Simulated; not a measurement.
# AlBH2 (triplet): one geometry, many settings at distance B1–H3 = 4.003 Å

Aim: run AlBH2 (triplet) at one geometry under a spread of methods and options, and see what each costs and gives.

Method: the settings change from run to run; program: unnamed code, Gaussian basis.

16 further runs of the same task are left out: 1 for a mislabelled method, 12 that didn't finish, 3 set aside as unsound or not needed.

## (1) The geometry

The geometry derives from a PBE0/def2-TZVP stationary point (not a proven minimum). One bond is set to the value named and the two fragments are kept rigid.

4 atoms, charge 0, spin multiplicity 3.

Atoms are counted from 1 here; the program's logs count them from 0.

Bond lengths: B1–Al2 2.058 Å, B1–H4 1.195 Å. Angles: Al2–B1–H4 115.6°.

## (2) BCCD(T)/6-31G

The input, in.yaml:

```yaml
crystal:
  periodic: [false, false, false]
  atoms:
    - {symbol: B, position_ang: [0.000000, -0.064096, 1.338133]}
    - {symbol: Al, position_ang: [0.000000, -0.064096, -0.720144]}
    - {symbol: H, position_ang: [0.000000, 3.544983, 3.069768]}
    - {symbol: H, position_ang: [0.000000, -1.141708, 1.855171]}
basis:
  gaussian: {orbitals: 6-31G}
magnetization: {spin_polarized: true, initial_magnetization: 2}
hamiltonian: {xc: {name: PBE0}}
correlation: {method: bccd_t, electrons: outside_noble_gas}
accuracy: high
```

Launch:

```
dft run in.yaml --threads 1 --pin off --events-out ev --progress --plain --max-ram 2393MiB
```

Output (excerpt; [...] marks lines left out):

```text
Functional definition: PBE0
  name "PBE0"
  cite "Adamo & Barone, J. Chem. Phys. 110, 6158 (1999) doi:10.1063/1.478522"
  cite "Perdew, Burke & Ernzerhof, Phys. Rev. Lett. 77, 3865 (1996) doi:10.1103/PhysRevLett.77.3865"
  parent pbe
[...]
585 factors; integrals over basis functions are off by at most 3.9e-9 eV
[...]
mean field -7293.77231210 eV, -268.0411885732 hartree, gradient 2.4e-8 eV, S^2 2.433327; 10 other end points of the search recorded, 0 dependent functions left out
6 core orbitals not correlated: weight in the atoms' cores, before any rotation towards them, 1.000 or more for the frozen orbitals, at most 0.000 for the correlated occupied ones
reference -7279.13642798 eV, -267.5033297525 hartree; 5, 3 occupied and 15, 17 virtual orbitals, 585 factors
second order -1.96325736 eV of doubles, -0.12178741 eV of singles
cycle   1  -2.42911290 eV  change   -3.5e-1 eV  update   7.2e-2
[...]
cycle  56  -2.71736539 eV  change  -8.6e-11 eV  update  3.8e-10
perturbative correction -0.12545931 eV, -0.0046105448 hartree
Total energy: -7281.97925269 eV, -267.6078016336 hartree
```

It took 13 s on 1 thread of Arm Neoverse V1, shared host.

From the report: ⟨S²⟩ of the determinant 2.433 (pure triplet: 2.00); correlation -2.8428 eV; largest double amplitude 0.12.

## (3) CCSD/6-31G

Edit in.yaml of step 2 so:

```diff
@@ -10,4 +10,3 @@
 magnetization: {spin_polarized: true, initial_magnetization: 2}
-hamiltonian: {xc: {name: PBE0}}
-correlation: {method: bccd_t, electrons: outside_noble_gas}
-accuracy: high
+hamiltonian: {xc: {name: PBE}}
+correlation: {method: ccsd, electrons: all}
```

Launched as before.

Output (excerpt; [...] marks lines left out):

```text
Functional definition: PBE
  name "PBE"
  cite "Perdew, Burke & Ernzerhof, Phys. Rev. Lett. 77, 3865 (1996) doi:10.1103/PhysRevLett.77.3865"
  parent pbe
[...]
328 factors; integrals over basis functions are off by at most 2.5e-4 eV
[...]
mean field -7293.03210178 eV, -268.0139863457 hartree, gradient 2.5e-6 eV, S^2 2.325793; 13 other end points of the search recorded, 0 dependent functions left out
reference -7278.88593055 eV, -267.4941241418 hartree; 11, 9 occupied and 15, 17 virtual orbitals, 328 factors
second order -2.27178955 eV of doubles, -0.29751173 eV of singles
cycle   1  -2.84250984 eV  change   -2.7e-1 eV  update   7.7e-2
[...]
cycle  17  -3.11972557 eV  change   -9.1e-6 eV  update   2.3e-5
WARN: the results are in doubt because among natural orbitals full CI differs from the method by -0.101 eV
Total energy: -7282.00565613 eV, -267.6087719420 hartree
In doubt: among natural orbitals full CI differs from the method by -0.101 eV
```

It took 7.5 s on 1 thread of Arm Neoverse V1, shared host.

From the report: ⟨S²⟩ of the determinant 2.326 (pure triplet: 2.00); correlation -3.1197 eV; T1 0.028; largest double amplitude 0.11. The orbitals are Kohn-Sham ones, so correlation energy and T1 don't compare with those on Hartree-Fock orbitals. Mind the lines of doubt at the end of the log.

## (4) MRCISD+Q(relaxed)(6,4)/STO-3G

Edit in.yaml of step 3 so:

```diff
@@ -8,5 +8,4 @@
 basis:
-  gaussian: {orbitals: 6-31G}
-magnetization: {spin_polarized: true, initial_magnetization: 2}
-hamiltonian: {xc: {name: PBE}}
-correlation: {method: ccsd, electrons: all}
+  gaussian: {orbitals: STO-3G}
+magnetization: {spin_polarized: false, initial_magnetization: 2}
+correlation: {method: fic_mrcisd_q_relaxed, electrons: outside_noble_gas, active_space: {window: {electrons: 6, orbitals: 4}}}
```

The command is unchanged.

Output (excerpt; [...] marks lines left out):

```text
Functional definition: HF
  name "HF"
  cite "Fock, Z. Phys. 61, 126 (1930) doi:10.1007/BF01340294"
  parent pbe
[...]
177 factors; integrals over basis functions are off by at most 1.5e-4 eV
[...]
mean field -7190.13218460 eV, -264.2324841375 hartree, gradient 6.4e-6 eV, S^2 2.000000; 8 other end points of the search recorded, 0 dependent functions left out
reference -7190.13218460 eV, -264.2324841375 hartree; 11, 9 occupied and 5, 7 virtual orbitals, 177 factors
state -7190.13218587 eV, -264.2324841842 hartree
contracted CI cycle   1: correlation 0.00000000 eV, 0.0000000000 hartree, residual 7.42e0 eV
contracted CI cycle   2: correlation -1.66860252 eV, -0.0613200116 hartree, residual 1.98e0 eV
contracted CI cycle   3: correlation -1.81763356 eV, -0.0667968011 hartree, residual 7.90e-1 eV
contracted CI cycle   4: correlation -1.84109658 eV, -0.0676590515 hartree, residual 3.54e-1 eV
contracted CI cycle   5: correlation -1.84800234 eV, -0.0679128333 hartree, residual 2.04e-1 eV
contracted CI cycle   6: correlation -1.84994749 eV, -0.0679843162 hartree, residual 9.93e-2 eV
contracted CI cycle   7: correlation -1.85034887 eV, -0.0679990668 hartree, residual 4.16e-2 eV
contracted CI cycle   8: correlation -1.85042207 eV, -0.0680017567 hartree, residual 1.94e-2 eV
contracted CI cycle   9: correlation -1.85043879 eV, -0.0680023713 hartree, residual 9.76e-3 eV
contracted CI cycle  10: correlation -1.85044338 eV, -0.0680025398 hartree, residual 5.39e-3 eV
contracted CI cycle  11: correlation -1.85044465 eV, -0.0680025866 hartree, residual 2.93e-3 eV
contracted CI cycle  12: correlation -1.85044497 eV, -0.0680025983 hartree, residual 1.34e-3 eV
state -7190.13218587 eV, -264.2324841842 hartree; corrected -7192.14364016 eV, -264.3064037657 hartree
WARN: 2 active orbitals are nearly empty or full. The corrections depend on them more than the energy does, and are more stable in an active space without them
Total energy: -7192.14364016 eV, -264.3064037657 hartree
```

Run time: 0.51 s. Hardware: 1 thread of Arm Neoverse V1, shared host.

From the report: 16 determinants; active occupations 2.00, 2.00, 1.00, 1.00. The report marks this result as in doubt.

## (5) BCCD on ROHF/6-31G*

Edit in.yaml of step 4 so:

```diff
@@ -8,4 +8,5 @@
 basis:
-  gaussian: {orbitals: STO-3G}
+  gaussian: {orbitals: "6-31G*", point_charges: [{charge: -0.50, position_ang: [4.239, 0.189, 0.013]}]}
 magnetization: {spin_polarized: false, initial_magnetization: 2}
-correlation: {method: fic_mrcisd_q_relaxed, electrons: outside_noble_gas, active_space: {window: {electrons: 6, orbitals: 4}}}
+correlation: {method: bccd, electrons: outside_noble_gas, diis_vectors: 4}
+accuracy: high
```

The command is unchanged.

Output (excerpt; [...] marks lines left out):

```text
Functional definition: HF
  name "HF"
  cite "Fock, Z. Phys. 61, 126 (1930) doi:10.1007/BF01340294"
  parent pbe
[...]
729 factors; integrals over basis functions are off by at most 3.7e-9 eV
[...]
mean field -7279.92240550 eV, -267.5322138936 hartree, gradient 7.1e-8 eV, S^2 2.000000; 11 other end points of the search recorded, 0 dependent functions left out
[...]
determinant -7279.92240550 eV, -267.5322138936 hartree, with singles and doubles -7283.45665933 eV, -267.6620953263 hartree
determinant -7279.54182439 eV, -267.5182277957 hartree, with singles and doubles -7283.33389710 eV, -267.6575838973 hartree
determinant -7279.92240550 eV, -267.5322138936 hartree, with singles and doubles -7283.47281432 eV, -267.6626890110 hartree
determinant -7279.54182439 eV, -267.5182277957 hartree, with singles and doubles -7283.32426003 eV, -267.6572297417 hartree
unrestricted determinant -7280.20623648 eV, -267.5426444895 hartree, S^2 2.5139
6 core orbitals not correlated: weight in the atoms' cores, before any rotation towards them, 1.000 or more for the frozen orbitals, at most 0.000 for the correlated occupied ones
reference -7279.92240550 eV, -267.5322138936 hartree; 5, 3 occupied and 27, 29 virtual orbitals, 729 factors
second order -2.55247270 eV of doubles, -0.05033401 eV of singles
cycle   1  -3.58862182 eV  change   -3.8e-2 eV  update   3.5e-2
[...]
cycle  68  -3.54280707 eV  change   1.6e-10 eV  update  6.2e-10
Total energy: -7283.46521258 eV, -267.6624096522 hartree
```

It took 8 s on 1 thread of Arm Neoverse V1, shared host.

From the report: correlation -3.5428 eV; largest double amplitude 0.10.

## (6) BCCD on ROHF/def2-SVP

The input, in.yaml:

```yaml
crystal:
  periodic: [false, false, false]
  atoms:
    - {symbol: B, position_ang: [0.000000, -0.064096, 1.338133]}
    - {symbol: Al, position_ang: [0.000000, -0.064096, -0.720144]}
    - {symbol: H, position_ang: [0.000000, 3.544983, 3.069768]}
    - {symbol: H, position_ang: [0.000000, -1.141708, 1.855171]}
basis:
  gaussian: {orbitals: def2-SVP, fitting: {mean_field: def2-universal-jkfit}}
magnetization: {spin_polarized: false, initial_magnetization: 2}
correlation: {method: bccd, electrons: all}
scf: {lower_state_search: light}
```

Same command.

Output (excerpt; [...] marks lines left out):

```text
Functional definition: HF
  name "HF"
  cite "Fock, Z. Phys. 61, 126 (1930) doi:10.1007/BF01340294"
  parent pbe
[...]
239 factors; integrals over basis functions are off by at most 6.7e-1 eV
[...]
mean field -7277.46201660 eV, -267.4417962692 hartree, gradient 1.3e-6 eV, S^2 2.000000; 12 other end points of the search recorded, 0 dependent functions left out
[...]
determinant -7277.46201660 eV, -267.4417962692 hartree, with singles and doubles -7281.49295679 eV, -267.5899305887 hartree
determinant -7277.23112893 eV, -267.4333113037 hartree, with singles and doubles -7281.50041431 eV, -267.5902046476 hartree
determinant -7275.32064167 eV, -267.3631021919 hartree, with singles and doubles -7279.80284618 eV, -267.5278201696 hartree
determinant -7277.46201660 eV, -267.4417962692 hartree, with singles and doubles -7281.49931377 eV, -267.5901642034 hartree
determinant -7277.23112893 eV, -267.4333113037 hartree, with singles and doubles -7281.50142169 eV, -267.5902416681 hartree
unrestricted determinant -7277.78179755 eV, -267.4535480022 hartree, S^2 2.6152
reference -7277.46201660 eV, -267.4417962692 hartree; 11, 9 occupied and 31, 33 virtual orbitals, 239 factors
second order -3.02141893 eV of doubles, -0.05048607 eV of singles
cycle   1  -4.05495516 eV  change   -1.8e-2 eV  update   1.9e-2
[...]
cycle  13  -4.03386772 eV  change   -4.0e-6 eV  update   1.0e-5
Total energy: -7281.49588432 eV, -267.5900381736 hartree
```

It took 8 s on 1 thread of Arm Neoverse V1, shared host.

From the report: correlation -4.0339 eV; largest double amplitude 0.09.

## (7) CCSDT on UHF/6-31G

The input, in.yaml:

```yaml
crystal:
  periodic: [false, false, false]
  atoms:
    - {symbol: B, position_ang: [0.000000, -0.064096, 1.338133]}
    - {symbol: Al, position_ang: [0.000000, -0.064096, -0.720144]}
    - {symbol: H, position_ang: [0.000000, 3.544983, 3.069768]}
    - {symbol: H, position_ang: [0.000000, -1.141708, 1.855171]}
basis:
  gaussian: {orbitals: 6-31G}
magnetization: {spin_polarized: true, initial_magnetization: 2}
correlation: {method: ccsdt, electrons: valence}
scf: {lower_state_search: light}
output: {forces: true}
```

Same command.

Output (excerpt; [...] marks lines left out):

```text
Functional definition: HF
  name "HF"
  cite "Fock, Z. Phys. 61, 126 (1930) doi:10.1007/BF01340294"
  parent pbe
[...]
554 factors; integrals over basis functions are off by at most 1.7e-7 eV
[...]
mean field -7279.54539087 eV, -267.5183588612 hartree, gradient 4.8e-6 eV, S^2 2.556811; 31 other end points of the search recorded, 0 dependent functions left out
determinant -7279.54539087 eV, -267.5183588612 hartree, with singles and doubles -7281.79429593 eV, -267.6010045980 hartree
determinant -7279.47320255 eV, -267.5157059894 hartree, with singles and doubles -7281.80347639 eV, -267.6013419738 hartree
determinant -7279.40850201 eV, -267.5133282884 hartree, with singles and doubles -7281.87259109 eV, -267.6038818920 hartree
determinant -7279.37983937 eV, -267.5122749561 hartree, with singles and doubles -7281.66919610 eV, -267.5964072642 hartree
[...]
6 core orbitals not correlated: weight in the atoms' cores, before any rotation towards them, 1.000 or more for the frozen orbitals, at most 0.000 for the correlated occupied ones
reference -7279.05870036 eV, -267.5004733150 hartree; 5, 3 occupied and 15, 17 virtual orbitals, 554 factors
second order -1.88631344 eV of doubles, -0.00000000 eV of singles
cycle   1  -2.36266791 eV  change   -4.8e-1 eV  update   1.0e-1
[...]
cycle  50  -3.01879277 eV  change    4.7e-7 eV  update   5.2e-7
[...]
Total energy: -7282.07749313 eV, -267.6114119033 hartree
Atom 0 at     0.000000    -0.064096     1.338133 Å, force     0.000000     0.261241     0.082631 eV/Å
Atom 1 at     0.000000    -0.064096    -0.720144 Å, force    -0.000000     0.230509    -0.755584 eV/Å
Atom 2 at     0.000000     3.544983     3.069768 Å, force     0.000000    -0.002575    -0.001419 eV/Å
Atom 3 at     0.000000    -1.141708     1.855171 Å, force     0.000000    -0.489175     0.674372 eV/Å
Dipole moment:    -0.000000     0.098531    -0.132925 e Å
```

Wall time 17 s (1 thread of Arm Neoverse V1, shared host).

From the report: ⟨S²⟩ of the determinant 2.100 (pure triplet: 2.00); correlation -3.0188 eV; T1 0.089; largest double amplitude 0.16.

## (8) The runs in one table

Where basis and cores are those of an earlier FCI/6-31G run (-7282.0878 eV), and the state is the same kind, the miss against it is given. † marks a result that the program doubts.

```
                                      level         correlated  functions  energy (eV)  from FCI (meV)    time
           BCCD(T)/6-31G (on PBE0 orbitals)  outside noble gas         26   -7281.9793           108.5    13 s
             CCSD/6-31G (on PBE orbitals) †                all         26   -7282.0057                   7.5 s
            MRCISD+Q(relaxed)(6,4)/STO-3G †  outside noble gas         16   -7192.1436                  0.51 s
BCCD on ROHF/6-31G* (beside a point charge)  outside noble gas         38   -7283.4652                     8 s
                      BCCD on ROHF/def2-SVP                all         42   -7281.4959                     8 s
                         CCSDT on UHF/6-31G            valence         26   -7282.0775            10.3    17 s
```

## (9) Outcome

```
quantity                                    value
    runs                                        6
quickest  MRCISD+Q(relaxed)(6,4)/STO-3G †, 0.51 s
 slowest                 CCSDT on UHF/6-31G, 17 s
```

Total energies in different bases, with other cores or another treatment of relativity can't be set against each other. CCSDT on UHF/6-31G took 33 times as long as MRCISD+Q(relaxed)(6,4)/STO-3G †; the jobs differ in more than the method. Among the correlated runs with a miss given, it spans +10 to +109 meV. Cores frozen from Kohn-Sham orbitals shift the total energy.
